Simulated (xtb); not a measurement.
xtb input (GFN2-xTB):

```bash
xtb mol.xyz --gfn 2 --sp --chrg 0 --uhf 1
```
mol.xyz:
```
3

C     -0.00000000    -0.00000000    -0.47198407
C      0.00000000     0.00000000     0.72801579
H     -0.00000000    -0.00000000    -1.53619029
```

Output:

```
-----------------------------------------------------------
     |                   =====================                   |
     |                           x T B                           |
     |                   =====================                   |
     |                         S. Grimme                         |
     |          Mulliken Center for Theoretical Chemistry        |
     |                    University of Bonn                     |
      -----------------------------------------------------------

   xtb is free software: you can redistribute it and/or modify it under
   the terms of the GNU Lesser General Public License as published by
   the Free Software Foundation, either version 3 of the License, or
   (at your option) any later version.

   xtb is distributed in the hope that it will be useful,
   but WITHOUT ANY WARRANTY; without even the implied warranty of
   MERCHANTABILITY or FITNESS FOR A PARTICULAR PURPOSE.  See the
   GNU Lesser General Public License for more details.

   Cite this work as:
   * C. Bannwarth, E. Caldeweyher, S. Ehlert, A. Hansen, P. Pracht,
     J. Seibert, S. Spicher, S. Grimme, WIREs Comput. Mol. Sci., 2020, 11,
     e01493. DOI: 10.1002/wcms.1493

   for GFN2-xTB:
   * C. Bannwarth, S. Ehlert and S. Grimme., J. Chem. Theory Comput., 2019,
     15, 1652-1671. DOI: 10.1021/acs.jctc.8b01176
   for GFN1-xTB:
   * S. Grimme, C. Bannwarth, P. Shushkov, J. Chem. Theory Comput., 2017,
     13, 1989-2009. DOI: 10.1021/acs.jctc.7b00118
   for GFN0-xTB:
   * P. Pracht, E. Caldeweyher, S. Ehlert, S. Grimme, ChemRxiv, 2019, preprint.
     DOI: 10.26434/chemrxiv.8326202.v1
   for GFN-FF:
   * S. Spicher and S. Grimme, Angew. Chem. Int. Ed., 2020, 59, 15665-15673.
     DOI: 10.1002/anie.202004239

   for ALPB and GBSA implicit solvation:
   * S. Ehlert, M. Stahn, S. Spicher, S. Grimme, J. Chem. Theory Comput.,
     2021, 17, 4250-4261. DOI: 10.1021/acs.jctc.1c00471

   for ddCOSMO and CPCM-X implicit solvation:
   * M. Stahn, S. Ehlert, S. Grimme, J. Phys. Chem. A,
     2023, XX, XXXX-XXXX. DOI: 10.1021/acs.jpca.3c04382

   for DFT-D4:
   * E. Caldeweyher, C. Bannwarth and S. Grimme, J. Chem. Phys., 2017,
     147, 034112. DOI: 10.1063/1.4993215
   * E. Caldeweyher, S. Ehlert, A. Hansen, H. Neugebauer, S. Spicher,
     C. Bannwarth and S. Grimme, J. Chem. Phys., 2019, 150, 154122.
     DOI: 10.1063/1.5090222
   * E. Caldeweyher, J.-M. Mewes, S. Ehlert and S. Grimme, Phys. Chem. Chem. Phys.
     2020, 22, 8499-8512. DOI: 10.1039/D0CP00502A

   for sTDA-xTB:
   * S. Grimme and C. Bannwarth, J. Chem. Phys., 2016, 145, 054103.
     DOI: 10.1063/1.4959605

   in the mass-spec context:
   * V. Asgeirsson, C. Bauer and S. Grimme, Chem. Sci., 2017, 8, 4879.
     DOI: 10.1039/c7sc00601b
   * J. Koopman and S. Grimme, ACS Omega 2019, 4, 12, 15120-15133.
     DOI: 10.1021/acsomega.9b02011

   for metadynamics refer to:
   * S. Grimme, J. Chem. Theory Comput., 2019, 155, 2847-2862
     DOI: 10.1021/acs.jctc.9b00143

   for SPH calculations refer to:
   * S. Spicher and S. Grimme, J. Chem. Theory Comput., 2021, 17, 1701-1714
     DOI: 10.1021/acs.jctc.0c01306

   for ONIOM refer to:
   * C. Plett, A. Katbashev, S. Ehlert, S. Grimme, M. Bursch,
     Phys. Chem. Chem. Phys., 2023, 25, 17860-17868. DOI: 10.1039/D3CP02178E

   for DIPRO refer to:
   * J. Kohn, N. Gildemeister, S. Grimme, D. Fazzi, A. Hansen,
     J. Chem. Phys., 2023, just accepted.

   for PTB refer to:
   * S. Grimme, M. Mueller, A. Hansen, J. Chem. Phys., 2023, 158, 124111.
     DOI: 10.1063/5.0137838

   with help from (in alphabetical order)
   P. Atkinson, C. Bannwarth, F. Bohle, G. Brandenburg, E. Caldeweyher
   M. Checinski, S. Dohm, S. Ehlert, S. Ehrlich, I. Gerasimov, C. Hölzer
   A. Katbashev, J. Kohn, J. Koopman, C. Lavigne, S. Lehtola, F. März, M. Müller,
   F. Musil, H. Neugebauer, J. Pisarek, C. Plett, P. Pracht, F. Pultar,
   J. Seibert, P. Shushkov, S. Spicher, M. Stahn, M. Steiner, T. Strunk,
   J. Stückrath, T. Rose, and J. Unsleber

   ID    Z sym.   atoms
    1    6 C      1, 2
    2    1 H      3

           -------------------------------------------------
          |                Calculation Setup                |
           -------------------------------------------------

           -------------------------------------------------
          |                 G F N 2 - x T B                 |
           -------------------------------------------------

        Reference                      10.1021/acs.jctc.8b01176
      * Hamiltonian:
        H0-scaling (s, p, d)           1.850000    2.230000    2.230000
        zeta-weighting                 0.500000
      * Dispersion:
        s8                             2.700000
        a1                             0.520000
        a2                             5.000000
        s9                             5.000000
      * Repulsion:
        kExp                           1.500000    1.000000
        rExp                           1.000000
      * Coulomb:
        alpha                          2.000000
        third order                    shell-resolved
        anisotropic                    true
        a3                             3.000000
        a5                             4.000000
        cn-shift                       1.200000
        cn-exp                         4.000000
        max-rad                        5.000000

          ...................................................
          :                      SETUP                      :
          :.................................................:
          :  # basis functions                   9          :
          :  # atomic orbitals                   9          :
          :  # shells                            5          :
          :  # electrons                         9          :
          :  max. iterations                   250          :
          :  Hamiltonian                  GFN2-xTB          :
          :  restarted?                      false          :
          :  GBSA solvation                  false          :
          :  PC potential                    false          :
          :  electronic temp.          300.0000000     K    :
          :  accuracy                    1.0000000          :
          :  -> integral cutoff          0.2500000E+02      :
          :  -> integral neglect         0.1000000E-07      :
          :  -> SCF convergence          0.1000000E-05 Eh   :
          :  -> wf. convergence          0.1000000E-03 e    :
          :  Broyden damping             0.4000000          :
          :  net charge                          0          :
          :  unpaired electrons                  1          :
          ...................................................

 iter      E             dE          RMSdq      gap      omega  full diag
   1     -4.7014168 -0.470142E+01  0.109E+01    6.06       0.0  T
   2     -4.6976563  0.376049E-02  0.686E+00    6.32       1.0  T
   3     -4.5756457  0.122011E+00  0.626E+00    5.59       1.0  T
   4     -4.7094536 -0.133808E+00  0.307E-01    6.10       1.0  T
   5     -4.7093934  0.602104E-04  0.237E-01    6.09       1.0  T
   6     -4.7095029 -0.109488E-03  0.490E-02    6.12       1.2  T
   7     -4.7095069 -0.404220E-05  0.199E-02    6.11       2.9  T
   8     -4.7095081 -0.116886E-05  0.457E-03    6.11      12.6  T
   9     -4.7095081 -0.226498E-08  0.167E-03    6.11      34.6  T
  10     -4.7095081 -0.100690E-07  0.311E-04    6.11     185.5  T
  11     -4.7095081 -0.419197E-09  0.475E-05    6.11    1215.7  T

   *** convergence criteria satisfied after 11 iterations ***

         #    Occupation            Energy/Eh            Energy/eV
      -------------------------------------------------------------
         1        2.0000           -0.6240028             -16.9800
         2        2.0000           -0.5346862             -14.5496
         3        2.0000           -0.4397625             -11.9665
         4        2.0000           -0.4397625             -11.9665
         5        1.0000           -0.3996485             -10.8750 (HOMO)
         6                         -0.1749886              -4.7617 (LUMO)
         7                         -0.1749886              -4.7617
         8                          0.1555772               4.2335
         9                          1.1953770              32.5279
      -------------------------------------------------------------
                  HL-Gap            0.2246600 Eh            6.1133 eV
             Fermi-level           -0.3533537 Eh           -9.6152 eV

 SCC (total)                   0 d,  0 h,  0 min,  0.002 sec
 SCC setup                      ...        0 min,  0.000 sec (  4.649%)
 Dispersion                     ...        0 min,  0.000 sec (  1.322%)
 classical contributions        ...        0 min,  0.000 sec (  0.703%)
 integral evaluation            ...        0 min,  0.000 sec ( 11.900%)
 iterations                     ...        0 min,  0.001 sec ( 61.837%)
 molecular gradient             ...        0 min,  0.000 sec ( 12.926%)
 printout                       ...        0 min,  0.000 sec (  6.101%)

         :::::::::::::::::::::::::::::::::::::::::::::::::::::
         ::                     SUMMARY                     ::
         :::::::::::::::::::::::::::::::::::::::::::::::::::::
         :: total energy              -4.577749728174 Eh    ::
         :: gradient norm              0.022738419022 Eh/a0 ::
         :: HOMO-LUMO gap              6.113308506830 eV    ::
         ::.................................................::
         :: SCC energy                -4.709508087839 Eh    ::
         :: -> isotropic ES            0.000279665055 Eh    ::
         :: -> anisotropic ES          0.000738607257 Eh    ::
         :: -> anisotropic XC          0.006396611311 Eh    ::
         :: -> dispersion             -0.000557210438 Eh    ::
         :: repulsion energy           0.131758359665 Eh    ::
         :: add. restraining           0.000000000000 Eh    ::
         :: total charge               0.000000000678 e     ::
         :::::::::::::::::::::::::::::::::::::::::::::::::::::

           -------------------------------------------------
          |                Property Printout                |
           -------------------------------------------------

    * Orbital Energies and Occupations

         #    Occupation            Energy/Eh            Energy/eV
      -------------------------------------------------------------
         1        2.0000           -0.6240028             -16.9800
         2        2.0000           -0.5346862             -14.5496
         3        2.0000           -0.4397625             -11.9665
         4        2.0000           -0.4397625             -11.9665
         5        1.0000           -0.3996485             -10.8750 (HOMO)
         6                         -0.1749886              -4.7617 (LUMO)
         7                         -0.1749886              -4.7617
         8                          0.1555772               4.2335
         9                          1.1953770              32.5279
      -------------------------------------------------------------
                  HL-Gap            0.2246600 Eh            6.1133 eV
             Fermi-level           -0.3533537 Eh           -9.6152 eV

     #   Z          covCN         q      C6AA      α(0)
     1   6 C        1.908    -0.073    33.107     9.293
     2   6 C        0.981    -0.050    37.444    10.278
     3   1 H        0.927     0.123     1.590     1.972

 Mol. C6AA /au·bohr⁶  :        172.448671
 Mol. C8AA /au·bohr⁸  :       4654.933287
 Mol. α(0) /au        :         21.541909

Wiberg/Mayer (AO) data.
largest (>0.10) Wiberg bond orders for each atom

 ---------------------------------------------------------------------------
Note: The following floating-point exceptions are signalling: IEEE_DENORMAL
normal termination of xtb
     #   Z sym  total        # sym  WBO       # sym  WBO       # sym  WBO
 ---------------------------------------------------------------------------
     1   6 C    3.952 --     2 C    3.054     3 H    0.897
     2   6 C    3.134 --     1 C    3.054
     3   1 H    0.977 --     1 C    0.897
 ---------------------------------------------------------------------------

Topologies differ in total number of bonds
Writing topology from bond orders to xtbtopo.mol

molecular dipole:
                 x           y           z       tot (Debye)
 q only:        0.000       0.000      -0.360
   full:       -0.000      -0.000      -0.406       1.032
molecular quadrupole (traceless):
                xx          xy          yy          xz          yz          zz
 q only:       -0.442       0.000      -0.442       0.000       0.000       0.884
  q+dip:       -2.159       0.000      -2.159      -0.000      -0.000       4.317
   full:       -1.221       0.000      -1.221      -0.000      -0.000       2.441

           -------------------------------------------------
          | TOTAL ENERGY               -4.577749728174 Eh   |
          | GRADIENT NORM               0.022738419022 Eh/α |
          | HOMO-LUMO GAP               6.113308506830 eV   |
           -------------------------------------------------

------------------------------------------------------------------------
------------------------------------------------------------------------
 total:
 SCF:
```
